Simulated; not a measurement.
# CHAl (triplet): correlated methods under varied settings at distance Al1–C2 = 6.373 Å

Aim: run CHAl (triplet) at one geometry under a spread of methods and options, and see what each costs and gives.

The runs use an electronic-structure code, Gaussian basis; the settings change from run to run.

18 further runs of the same task are left out: 14 that didn't finish, 4 set aside as unsound or not needed.

## (1) What is computed

The geometry derives from a PBE0/def2-TZVP stationary point (not a proven minimum). One bond is set to the value named and the two fragments are kept rigid.

3 atoms, charge 0, spin multiplicity 3.

Atoms are counted from 1 here; the program's logs count them from 0.

Bond lengths: Al1–H3 1.601 Å.

## (2) MP2 on ROHF/STO-3G

File in.yaml:

```yaml
crystal:
  periodic: [false, false, false]
  atoms:
    - {symbol: Al, position_ang: [0.000000, 0.000000, 1.590700]}
    - {symbol: C, position_ang: [0.000000, 0.000000, -4.782300]}
    - {symbol: H, position_ang: [0.000000, 0.000000, 3.191600]}
basis:
  gaussian: {orbitals: STO-3G}
magnetization: {spin_polarized: false, initial_magnetization: 2}
correlation: {method: mp2, electrons: outside_noble_gas}
```

Command:

```sh
dft run in.yaml --threads 1 --pin off --events-out ev --progress --plain --max-ram 2393MiB
```

Output:

```text
Functional definition: HF
  name "HF"
  cite "Fock, Z. Phys. 61, 126 (1930) doi:10.1007/BF01340294"
  parent pbe
  exchange = exact_x
  correlation = 0
160 factors; integrals over basis functions are off by at most 1.3e-5 eV
mean field evaluation 1: about -7528.7384 eV, gradient 9.5e0 eV
mean field evaluation 2: about -7528.7419 eV, gradient 9.5e0 eV
mean field evaluation 4: about -7529.2940 eV, gradient 2.0e-1 eV
mean field evaluation 8: about -7529.2935 eV, gradient 1.5e-5 eV
mean field evaluation 16: about -7529.2943 eV, gradient 6.2e-3 eV
mean field evaluation 32: about -7529.2943 eV, gradient 1.6e-2 eV
mean field evaluation 64: about -7529.2935 eV, gradient 1.5e-5 eV
mean field -7529.29505894 eV, -276.6964898766 hartree, gradient 1.6e-10 eV, S^2 2.000000; 9 other end points of the search recorded, 0 dependent functions left out
mean field evaluation 96: about -7529.2951 eV, gradient 1.8e-3 eV
mean field evaluation 128: about -7529.2938 eV, gradient 3.9e-1 eV
6 core orbitals not correlated: weight in the atoms' cores, before any rotation towards them, 1.000 or more for the frozen orbitals, at most 0.000 for the correlated occupied ones
reference -7529.29505894 eV, -276.6964898766 hartree; 5, 3 occupied and 4, 6 virtual orbitals, 160 factors
second order -0.96516221 eV of doubles, -0.00000002 eV of singles
Total energy: -7530.26022117 eV, -276.7319589344 hartree
```

It took 0.21 s on 1 thread of Arm Neoverse V2, shared host.

## (3) CISD/6-31G

in.yaml, as its differences from that of step 2:

```diff
@@ -7,4 +7,5 @@
 basis:
-  gaussian: {orbitals: STO-3G}
+  gaussian: {orbitals: 6-31G}
 magnetization: {spin_polarized: false, initial_magnetization: 2}
-correlation: {method: mp2, electrons: outside_noble_gas}
+correlation: {active_space: {ras: {orbitals: [9, 2, 13], electrons: 20, max_holes: 2, max_particles: 2}, fixed_orbitals: true}}
+output: {forces: true}
```

Same command.

Output (excerpt; [...] marks lines left out):

```text
Functional definition: HF
  name "HF"
  cite "Fock, Z. Phys. 61, 126 (1930) doi:10.1007/BF01340294"
  parent pbe
[...]
297 factors; integrals over basis functions are off by at most 1.5e-4 eV
[...]
mean field -7621.97015307 eV, -280.1022367683 hartree, gradient 7.7e-7 eV, S^2 2.000000; 7 other end points of the search recorded, 0 dependent functions left out
reference -7621.97015307 eV, -280.1022367683 hartree; 11, 9 occupied and 13, 15 virtual orbitals, 297 factors
state -7624.21403619 eV, -280.1846979521 hartree
[...]
Total energy: -7624.21403619 eV, -280.1846979521 hartree
Atom 0 at     0.000000     0.000000     1.590700 Å, force     0.000000    -0.000000    -1.265272 eV/Å
Atom 1 at     0.000000     0.000000    -4.782300 Å, force    -0.000000     0.000000     0.005115 eV/Å
Atom 2 at     0.000000     0.000000     3.191600 Å, force    -0.000000     0.000000     1.260157 eV/Å
Dipole moment:     0.000000     0.000000     0.086424 e Å
```

Run time: 6 s. Hardware: 1 thread of Arm Neoverse V2, shared host.

From the report: 31,354 determinants.

## (4) CCSDT(Q) on ROHF/6-31G

in.yaml, as its differences from that of step 3:

```diff
@@ -9,3 +9,2 @@
 magnetization: {spin_polarized: false, initial_magnetization: 2}
-correlation: {active_space: {ras: {orbitals: [9, 2, 13], electrons: 20, max_holes: 2, max_particles: 2}, fixed_orbitals: true}}
-output: {forces: true}
+correlation: {method: ccsdt_q, electrons: valence}
```

Launched as before.

Output:

```text
Functional definition: HF
  name "HF"
  cite "Fock, Z. Phys. 61, 126 (1930) doi:10.1007/BF01340294"
  parent pbe
  exchange = exact_x
  correlation = 0
478 factors; integrals over basis functions are off by at most 8.7e-8 eV
mean field evaluation 1: about -7621.2977 eV, gradient 8.2e0 eV
mean field evaluation 2: about -7621.2982 eV, gradient 8.2e0 eV
mean field evaluation 4: about -7621.9551 eV, gradient 8.1e-1 eV
mean field evaluation 8: about -7621.9611 eV, gradient 1.8e-4 eV
mean field evaluation 16: about -7621.9659 eV, gradient 2.3e-2 eV
mean field evaluation 32: about -7621.9216 eV, gradient 2.7e0 eV
mean field evaluation 64: about -7621.9696 eV, gradient 2.6e-2 eV
mean field evaluation 96: about -7618.4401 eV, gradient 1.1e-1 eV
mean field evaluation 128: about -7621.9707 eV, gradient 2.6e-2 eV
mean field evaluation 160: about -7618.4320 eV, gradient 8.5e-3 eV
mean field -7621.97018607 eV, -280.1022379812 hartree, gradient 2.0e-9 eV, S^2 2.000000; 8 other end points of the search recorded, 0 dependent functions left out
mean field evaluation 192: about -7621.9884 eV, gradient 7.8e-3 eV
mean field evaluation 224: about -7621.9973 eV, gradient 4.2e-2 eV
mean field evaluation 256: about -7621.9968 eV, gradient 2.7e-2 eV
mean field evaluation 288: about -7621.9886 eV, gradient 4.2e-3 eV
determinant -7621.97018607 eV, -280.1022379812 hartree, with singles and doubles -7624.23891123 eV, -280.1856120930 hartree
determinant -7621.96107660 eV, -280.1019032144 hartree, with singles and doubles -7624.23185292 eV, -280.1853527048 hartree
determinant -7621.97018607 eV, -280.1022379812 hartree, with singles and doubles -7624.23891069 eV, -280.1856120733 hartree
determinant -7621.96107660 eV, -280.1019032144 hartree, with singles and doubles -7624.23194130 eV, -280.1853559526 hartree
6 core orbitals not correlated: weight in the atoms' cores, before any rotation towards them, 1.000 or more for the frozen orbitals, at most 0.000 for the correlated occupied ones
reference -7621.97018607 eV, -280.1022379812 hartree; 5, 3 occupied and 13, 15 virtual orbitals, 478 factors
second order -1.42139734 eV of doubles, -0.01590615 eV of singles
cycle   1  -1.92521558 eV  change   -4.9e-1 eV  update   7.6e-2
cycle   2  -2.28189574 eV  change   -3.6e-1 eV  update   3.7e-2
cycle   3  -2.28968551 eV  change   -7.8e-3 eV  update   6.2e-3
cycle   4  -2.29317489 eV  change   -3.5e-3 eV  update   1.2e-3
cycle   5  -2.29239099 eV  change    7.8e-4 eV  update   4.1e-4
cycle   6  -2.29215957 eV  change    2.3e-4 eV  update   2.5e-4
cycle   7  -2.29214469 eV  change    1.5e-5 eV  update   1.2e-4
cycle   8  -2.29217570 eV  change   -3.1e-5 eV  update   6.2e-5
cycle   9  -2.29213847 eV  change    3.7e-5 eV  update   4.3e-5
cycle  10  -2.29213233 eV  change    6.1e-6 eV  update   3.2e-5
cycle  11  -2.29212562 eV  change    6.7e-6 eV  update   2.2e-5
cycle  12  -2.29214227 eV  change   -1.7e-5 eV  update   1.3e-5
cycle  13  -2.29214933 eV  change   -7.1e-6 eV  update   4.0e-6
cycle  14  -2.29215033 eV  change   -1.0e-6 eV  update   1.7e-6
cycle  15  -2.29214923 eV  change    1.1e-6 eV  update   9.8e-7
cycle  16  -2.29214829 eV  change    9.3e-7 eV  update   6.6e-7
cycle  17  -2.29214749 eV  change    8.1e-7 eV  update   5.0e-7
perturbative correction -0.00108280 eV, -0.0000397921 hartree
Total energy: -7624.26341636 eV, -280.1865126398 hartree
```

Run time: 2.6 s. Hardware: 1 thread of Arm Neoverse V2, shared host.

From the report: correlation -2.2932 eV; T1 0.012; largest double amplitude 0.13.

## (5) CCSD(T) on UHF/aug-cc-pVDZ

File in.yaml:

```yaml
crystal:
  periodic: [false, false, false]
  atoms:
    - {symbol: Al, position_ang: [0.000000, 0.000000, 1.590700]}
    - {symbol: C, position_ang: [0.000000, 0.000000, -4.782300]}
    - {symbol: H, position_ang: [0.000000, 0.000000, 3.191600]}
basis:
  gaussian: {orbitals: aug-cc-pVDZ}
magnetization: {spin_polarized: true, initial_magnetization: 2}
correlation: {method: ccsd_t, electrons: outside_noble_gas}
accuracy: high
```

The command is unchanged.

Output (excerpt; [...] marks lines left out):

```text
Functional definition: HF
  name "HF"
  cite "Fock, Z. Phys. 61, 126 (1930) doi:10.1007/BF01340294"
  parent pbe
[...]
1029 factors; integrals over basis functions are off by at most 3.6e-9 eV
[...]
mean field -7623.05797764 eV, -280.1422135839 hartree, gradient 3.0e-8 eV, S^2 2.185810; 42 other end points of the search recorded, 0 dependent functions left out
determinant -7623.05797764 eV, -280.1422135839 hartree, with singles and doubles -7627.18411203 eV, -280.2938462262 hartree
determinant -7623.05147367 eV, -280.1419745675 hartree, with singles and doubles -7627.17692941 eV, -280.2935822695 hartree
determinant -7623.05129727 eV, -280.1419680850 hartree, with singles and doubles -7627.17723454 eV, -280.2935934830 hartree
determinant -7623.03506374 eV, -280.1413715138 hartree, with singles and doubles -7627.19108452 eV, -280.2941024605 hartree
[...]
determinant -7623.03506374 eV, -280.1413715138 hartree, with singles and doubles -7627.17741419 eV, -280.2936000849 hartree
determinant -7623.04264701 eV, -280.1416501936 hartree, with singles and doubles -7627.19752501 eV, -280.2943391439 hartree
determinant -7623.04264701 eV, -280.1416501936 hartree, with singles and doubles -7627.18287170 eV, -280.2938006449 hartree
6 core orbitals not correlated: weight in the atoms' cores, before any rotation towards them, 1.000 or more for the frozen orbitals, at most 0.000 for the correlated occupied ones
reference -7623.04264701 eV, -280.1416501936 hartree; 5, 3 occupied and 48, 50 virtual orbitals, 1029 factors
second order -2.93235401 eV of doubles, -0.00000000 eV of singles
cycle   1  -4.14022412 eV  change    5.8e-7 eV  update   5.2e-6
[...]
cycle  17  -4.14022406 eV  change   3.0e-10 eV  update  6.9e-10
perturbative correction -0.06453108 eV, -0.0023714734 hartree
Total energy: -7627.24740215 eV, -280.2961720950 hartree
```

It took 29 s on 1 thread of Arm Neoverse V2, shared host; peak memory 0.27 GiB.

From the report: ⟨S²⟩ of the determinant 2.010 (pure triplet: 2.00); correlation -4.2048 eV; T1 0.012; largest double amplitude 0.07.

## (6) CCSD/6-31G

in.yaml, as its differences from that of step 5:

```diff
@@ -7,5 +7,5 @@
 basis:
-  gaussian: {orbitals: aug-cc-pVDZ}
+  gaussian: {orbitals: 6-31G, point_charges: [{charge: 0.50, position_ang: [3.005, -0.530, 0.846]}]}
 magnetization: {spin_polarized: true, initial_magnetization: 2}
-correlation: {method: ccsd_t, electrons: outside_noble_gas}
-accuracy: high
+hamiltonian: {xc: {name: r2SCAN}}
+correlation: {method: ccsd, electrons: outside_noble_gas}
```

The command is unchanged.

Output (excerpt; [...] marks lines left out):

```text
Functional definition: r2SCAN
  name "r2SCAN"
  cite "Furness, Kaplan, Ning, Perdew & Sun, J. Phys. Chem. Lett. 11, 8208 (2020) doi:10.1021/acs.jpclett.0c02405"
  cite "Furness, Kaplan, Ning, Perdew & Sun, J. Phys. Chem. Lett. 11, 9248 (2020) doi:10.1021/acs.jpclett.0c03077"
  parent r2scan
[...]
297 factors; integrals over basis functions are off by at most 1.5e-4 eV
[...]
mean field -7639.02486250 eV, -280.7289857800 hartree, gradient 1.4e-10 eV, S^2 2.001503; 10 other end points of the search recorded, 0 dependent functions left out
6 core orbitals not correlated: weight in the atoms' cores, before any rotation towards them, 1.000 or more for the frozen orbitals, at most 0.000 for the correlated occupied ones
reference -7621.93073848 eV, -280.1007883091 hartree; 5, 3 occupied and 13, 15 virtual orbitals, 297 factors
second order -1.45094348 eV of doubles, -0.04216043 eV of singles
cycle   1  -1.96419905 eV  change   -4.7e-1 eV  update   7.3e-2
[...]
cycle  12  -2.28474017 eV  change   -6.5e-6 eV  update   9.0e-6
Total energy: -7624.21547865 eV, -280.1847509616 hartree
```

Wall time 38 s (1 thread of Arm Neoverse V2, shared host).

From the report: ⟨S²⟩ of the determinant 2.002 (pure triplet: 2.00); correlation -2.2847 eV; T1 0.009; largest double amplitude 0.13. The orbitals are Kohn-Sham ones, so correlation energy and T1 don't compare with those on Hartree-Fock orbitals.

## (7) The runs in one table

Where basis and cores are those of an earlier FCI/6-31G run (-7624.2638 eV), and the state is the same kind, the miss against it is given.

```
                                                 level         correlated  functions  energy (eV)  from FCI (meV)    time
                                    MP2 on ROHF/STO-3G  outside noble gas         15   -7530.2602                  0.21 s
                                            CISD/6-31G                all         24   -7624.2140                     6 s
                                CCSDT(Q) on ROHF/6-31G            valence         24   -7624.2634             0.4   2.6 s
                            CCSD(T) on UHF/aug-cc-pVDZ  outside noble gas         59   -7627.2474                    29 s
CCSD/6-31G (beside a point charge, on r2SCAN orbitals)  outside noble gas         24   -7624.2155                    38 s
```

## (8) Results

| quantity | value |
| --- | --- |
| runs | 5 |
| quickest | MP2 on ROHF/STO-3G, 0.21 s |
| slowest | CCSD/6-31G (beside a point charge, on r2SCAN orbitals), 38 s |

Total energies in different bases, with other cores or another treatment of relativity can't be set against each other. CCSD/6-31G (beside a point charge, on r2SCAN orbitals) took 179 times as long as MP2 on ROHF/STO-3G; the jobs differ in more than the method.
